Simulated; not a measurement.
# BH₄ (doublet): the correlation ladder at distance B1–H4 along a hydrogen transfer = 1.568 Å, cc-pVDZ, part 2 of 2

Gaussian basis; cc-pVDZ, core rule «outside noble gas», up to 1 orbitals frozen.

## Step 13: CASSCF and MRCISD+Q, 7 electrons in 8 orbitals

in.yaml reads:

```yaml
crystal:
  periodic: [false, false, false]
  atoms:
    - {symbol: B, position_ang: [-0.192691, 0.000000, 0.000000]}
    - {symbol: H, position_ang: [-0.789424, 1.033571, 0.000000]}
    - {symbol: H, position_ang: [-0.789424, -1.033571, 0.000000]}
    - {symbol: H, position_ang: [1.375309, 0.000000, 0.000000]}
    - {symbol: H, position_ang: [2.270309, 0.000000, 0.000000]}
basis:
  gaussian: {orbitals: cc-pVDZ}
magnetization: {spin_polarized: false, initial_magnetization: 1}
correlation: {method: fic_mrcisd_q, electrons: outside_noble_gas, active_space: {window: {electrons: 7, orbitals: 8}, shells: [{species: B, l: s, shell: 2}, {species: B, l: p, shell: 2}, {species: H, l: s, shell: 1}]}}
```

Launch:

```bash
$ dft run in.yaml --threads 1 --pin off --events-out ev --progress --plain --max-ram 2816MiB --backend cpu
```

What it wrote, cut to the lines that bear on the results:

```text
Functional definition: HF
  name "HF"
  cite "Fock, Z. Phys. 61, 126 (1930) doi:10.1007/BF01340294"
  parent pbe
[...]
597 factors; integrals over basis functions are off by at most 1.9e-7 eV
[...]
mean field -730.50010792 eV, -26.8453838152 hartree, gradient 2.0e-6 eV, S^2 0.750000; 2 other end points of the search recorded, 0 dependent functions left out
reference -730.50010792 eV, -26.8453838152 hartree; 5, 4 occupied and 29, 30 virtual orbitals, 597 factors
state -732.15024269 eV, -26.9060251496 hartree
contracted CI cycle   1: correlation 0.00000000 eV, 0.0000000000 hartree, residual 1.17e1 eV
contracted CI cycle   2: correlation -1.98606994 eV, -0.0729867242 hartree, residual 2.54e0 eV
contracted CI cycle   3: correlation -2.07735234 eV, -0.0763412905 hartree, residual 5.30e-1 eV
contracted CI cycle   4: correlation -2.08135533 eV, -0.0764883975 hartree, residual 1.20e-1 eV
contracted CI cycle   5: correlation -2.08155088 eV, -0.0764955838 hartree, residual 2.69e-2 eV
contracted CI cycle   6: correlation -2.08156032 eV, -0.0764959310 hartree, residual 5.94e-3 eV
contracted CI cycle   7: correlation -2.08156077 eV, -0.0764959474 hartree, residual 1.28e-3 eV
state -732.15024269 eV, -26.9060251496 hartree; corrected -734.31006312 eV, -26.9853970865 hartree
Total energy: -734.31006312 eV, -26.9853970865 hartree
Checks for a lower state left out: starts, orbital_swaps
```

Run time: 3 s. Hardware: 1 thread of AMD EPYC 7R13, shared host; peak memory 0.25 GiB.

From the report: 990 determinants; active occupations 1.98, 1.98, 1.97, 1.00, 0.03, 0.02, 0.02, 0.01.

## Step 14: CASSCF and NEVPT4(SD), 7 electrons in 8 orbitals

Changes to in.yaml since step 13:

```diff
@@ -11,2 +11,2 @@
 magnetization: {spin_polarized: false, initial_magnetization: 1}
-correlation: {method: fic_mrcisd_q, electrons: outside_noble_gas, active_space: {window: {electrons: 7, orbitals: 8}, shells: [{species: B, l: s, shell: 2}, {species: B, l: p, shell: 2}, {species: H, l: s, shell: 1}]}}
+correlation: {method: fic_nevpt4_sd, electrons: outside_noble_gas, active_space: {window: {electrons: 7, orbitals: 8}, shells: [{species: B, l: s, shell: 2}, {species: B, l: p, shell: 2}, {species: H, l: s, shell: 1}]}}
```

Same command.

What it wrote:

```text
Functional definition: HF
  name "HF"
  cite "Fock, Z. Phys. 61, 126 (1930) doi:10.1007/BF01340294"
  parent pbe
  exchange = exact_x
  correlation = 0
597 factors; integrals over basis functions are off by at most 1.9e-7 eV
mean field evaluation 1: about -729.8698 eV, gradient 9.3e0 eV
mean field evaluation 2: about -729.8695 eV, gradient 9.3e0 eV
mean field evaluation 4: about -730.4966 eV, gradient 6.0e-1 eV
mean field evaluation 8: about -730.5001 eV, gradient 8.9e-4 eV
mean field evaluation 16: about -730.3844 eV, gradient 1.6e0 eV
mean field -730.50010792 eV, -26.8453838152 hartree, gradient 2.0e-6 eV, S^2 0.750000; 2 other end points of the search recorded, 0 dependent functions left out
reference -730.50010792 eV, -26.8453838152 hartree; 5, 4 occupied and 29, 30 virtual orbitals, 597 factors
state -732.15024269 eV, -26.9060251496 hartree
state -732.15024269 eV, -26.9060251496 hartree; corrected -734.22925291 eV, -26.9824273660 hartree
Total energy: -734.22925291 eV, -26.9824273660 hartree
Checks for a lower state left out: starts, orbital_swaps
```

Run time: 2.9 s. Hardware: 1 thread of AMD EPYC 7R13, shared host; peak memory 0.26 GiB.

From the report: 990 determinants; active occupations 1.98, 1.98, 1.97, 1.00, 0.03, 0.02, 0.02, 0.01.

## Step 15: CASSCF and NEVPT2, 7 electrons in 8 orbitals

Changes to in.yaml since step 14:

```diff
@@ -11,2 +11,2 @@
 magnetization: {spin_polarized: false, initial_magnetization: 1}
-correlation: {method: fic_nevpt4_sd, electrons: outside_noble_gas, active_space: {window: {electrons: 7, orbitals: 8}, shells: [{species: B, l: s, shell: 2}, {species: B, l: p, shell: 2}, {species: H, l: s, shell: 1}]}}
+correlation: {method: sc_nevpt2, electrons: outside_noble_gas, active_space: {window: {electrons: 7, orbitals: 8}, shells: [{species: B, l: s, shell: 2}, {species: B, l: p, shell: 2}, {species: H, l: s, shell: 1}]}}
```

Same command.

What it wrote:

```text
Functional definition: HF
  name "HF"
  cite "Fock, Z. Phys. 61, 126 (1930) doi:10.1007/BF01340294"
  parent pbe
  exchange = exact_x
  correlation = 0
597 factors; integrals over basis functions are off by at most 1.9e-7 eV
mean field evaluation 1: about -729.8698 eV, gradient 9.3e0 eV
mean field evaluation 2: about -729.8695 eV, gradient 9.3e0 eV
mean field evaluation 4: about -730.4966 eV, gradient 6.0e-1 eV
mean field evaluation 8: about -730.5001 eV, gradient 8.9e-4 eV
mean field evaluation 16: about -730.3844 eV, gradient 1.6e0 eV
mean field -730.50010792 eV, -26.8453838152 hartree, gradient 2.0e-6 eV, S^2 0.750000; 2 other end points of the search recorded, 0 dependent functions left out
reference -730.50010792 eV, -26.8453838152 hartree; 5, 4 occupied and 29, 30 virtual orbitals, 597 factors
state -732.15024269 eV, -26.9060251496 hartree
state -732.15024269 eV, -26.9060251496 hartree; corrected -733.70303335 eV, -26.9630891538 hartree
Total energy: -733.70303335 eV, -26.9630891538 hartree
Checks for a lower state left out: starts, orbital_swaps
```

Run time: 2.6 s. Hardware: 1 thread of AMD EPYC 7R13, shared host.

From the report: 990 determinants; active occupations 1.98, 1.98, 1.97, 1.00, 0.03, 0.02, 0.02, 0.01.

## Step 16: Full CI

Changes to in.yaml since step 15:

```diff
@@ -11,2 +11,2 @@
 magnetization: {spin_polarized: false, initial_magnetization: 1}
-correlation: {method: sc_nevpt2, electrons: outside_noble_gas, active_space: {window: {electrons: 7, orbitals: 8}, shells: [{species: B, l: s, shell: 2}, {species: B, l: p, shell: 2}, {species: H, l: s, shell: 1}]}}
+correlation: {method: fci, electrons: outside_noble_gas}
```

Launch:

```bash
$ dft run in.yaml --threads 2 --pin off --events-out ev --progress --plain --max-ram 16896MiB --backend cuda --devices 0, --max-vram 18GiB
```

What it wrote:

```text
Functional definition: HF
  name "HF"
  cite "Fock, Z. Phys. 61, 126 (1930) doi:10.1007/BF01340294"
  parent pbe
  exchange = exact_x
  correlation = 0
597 factors; integrals over basis functions are off by at most 1.9e-7 eV
mean field evaluation 1: about -729.8698 eV, gradient 9.3e0 eV
mean field evaluation 2: about -729.8695 eV, gradient 9.3e0 eV
mean field evaluation 4: about -730.4967 eV, gradient 6.0e-1 eV
mean field evaluation 8: about -730.5001 eV, gradient 8.9e-4 eV
mean field evaluation 16: about -730.3848 eV, gradient 1.6e0 eV
mean field -730.50010792 eV, -26.8453838152 hartree, gradient 2.0e-6 eV, S^2 0.750000; 2 other end points of the search recorded, 0 dependent functions left out
mean field evaluation 32: about -729.8503 eV, gradient 4.5e0 eV
1 core orbitals not correlated: weight in the atoms' cores, before any rotation towards them, 1.000 or more for the frozen orbitals, at most 0.000 for the correlated occupied ones
reference -730.50010792 eV, -26.8453838152 hartree; 4, 3 occupied and 29, 30 virtual orbitals, 597 factors
state -734.31843247 eV, -26.9857046544 hartree
Total energy: -734.31843247 eV, -26.9857046544 hartree
```

Wall time 8 s (1 × H100 (card shared with other runs) with 2 threads of AMD EPYC 7R13, shared host); peak host memory 0.88 GiB.

From the report: 55,991,320 determinants, symmetry A1.

## Step 17: How many determinants matter

Natural occupations of the FCI state about the gap (report; correlated orbitals 1 to 10): 1.959, 1.956, 1.952, 0.991, 0.029, 0.019, 0.018, 0.018, 0.009, 0.009. The count of effectively unpaired electrons, Σ n²(2 − n)², is 1.03; a single determinant of this spin has 1.

## Step 18: Misses and costs

The yardstick is full CI for this spin, exact in this basis with these frozen cores. Rows without a time come out of other runs: HF, MP2 and CCSD of CCSD(T), CCSDT of CCSDT(Q), CASSCF and MRCISD of the multireference runs. The times of RCCSD(T), UCCSD(T) include forces.

Differences are taken before rounding.

| method | energy from the lowest RHF (meV) | from FCI (meV) | time |
| --- | --- | --- | --- |
| RHF | 0.0 | +3818.3 |  |
| UHF | -222.7 | +3595.6 |  |
| RMP2 | -2955.7 | +862.6 |  |
| UMP2 | -2943.3 | +875.0 |  |
| CISD | -3592.9 | +225.4 | 0.82 s |
| RCCSD | -3745.0 | +73.3 |  |
| UCCSD | -3747.8 | +70.6 |  |
| RCCSD(T) | -3802.1 | +16.2 | 1.3 s |
| UCCSD(T) | -3801.5 | +16.8 | 1.2 s |
| BCCD(T) | -3801.6 | +16.7 | 1 s |
| RCCSDT | -3816.6 | +1.8 |  |
| UCCSDT | -3816.7 | +1.6 |  |
| RCCSDT(Q) | -3818.0 | +0.4 | 4.8 s |
| UCCSDT(Q) | -3818.1 | +0.3 | 5 s |
| RCCSDTQ | -3818.2 | +0.1 | 10 s (GPU) |
| UCCSDTQ | -3818.4 | 0.0 | 14 s (GPU) |
| CASSCF pair | -674.7 | +3143.7 |  |
| NEVPT2 pair | -3039.9 | +778.5 | 0.46 s |
| CASSCF valence | -1650.1 | +2168.2 |  |
| NEVPT2 valence | -3202.9 | +615.4 | 2.6 s |
| NEVPT4(SD) valence | -3729.1 | +89.2 | 2.9 s |
| MRCISD valence | -3731.7 | +86.6 |  |
| MRCISD+Q valence | -3810.0 | +8.4 | 3 s |
| FCI | -3818.3 | 0 | 8 s (GPU) |

Some runs used a GPU and others CPU threads alone; cost is compared among the CPU runs only.

Among the levels timed on like hardware, those that no quicker one beats, quickest first: NEVPT2 pair (0.46 s, +778.5 meV); CISD (0.82 s, +225.4 meV); BCCD(T) (1 s, +16.7 meV); RCCSD(T) (1.3 s, +16.2 meV); MRCISD+Q valence (3 s, +8.4 meV); RCCSDT(Q) (4.8 s, +0.4 meV); UCCSDT(Q) (5 s, +0.3 meV).

Not comparable, so not listed: CASSCF and MRCISD+Q, 3 electrons in 3 orbitals (they don't share determinant, frozen orbitals or solution with the rows shown, or repeat one).

## Step 19: Summary of results

What follows sums up all 2 parts.

| quantity | value |
| --- | --- |
| FCI below the RHF energy | -3.8183 eV |
| RMP2 from FCI | +862.6 meV |
| UMP2 from FCI | +875.0 meV |
| RCCSD from FCI | +73.3 meV |
| RCCSD(T) from FCI | +16.2 meV |
| UCCSD(T) from FCI | +16.8 meV |
| RCCSDT(Q) from FCI | +0.4 meV |
| UCCSDT(Q) from FCI | +0.3 meV |
| NEVPT2 pair from FCI | +778.5 meV |
| NEVPT2 valence from FCI | +615.4 meV |
| NEVPT4(SD) valence from FCI | +89.2 meV |
| levels within 1 kcal/mol (43 meV) | RCCSD(T), UCCSD(T), BCCD(T), RCCSDT, UCCSDT, RCCSDT(Q), UCCSDT(Q), RCCSDTQ, UCCSDTQ, MRCISD+Q valence |
| T1 diagnostic | 0.023 |
| effectively unpaired electrons | 1.03 |

What this shows: RCCSD(T) lands +16.2 meV from the yardstick (0.4 % of the correlation energy). One determinant dominates. Of the multireference levels listed MRCISD+Q valence comes nearest in total energy (+8.4 meV), which doesn't show that its space is the better one. These misses are within one basis, not against nature; the frozen cores of restricted and unrestricted runs differ, which can shift their rows.

For cost: UCCSDT(Q) gets within 0.3 meV in 5 s; the quickest level in the cost chart, NEVPT2 pair, takes 0.46 s and misses by 778.5 meV.
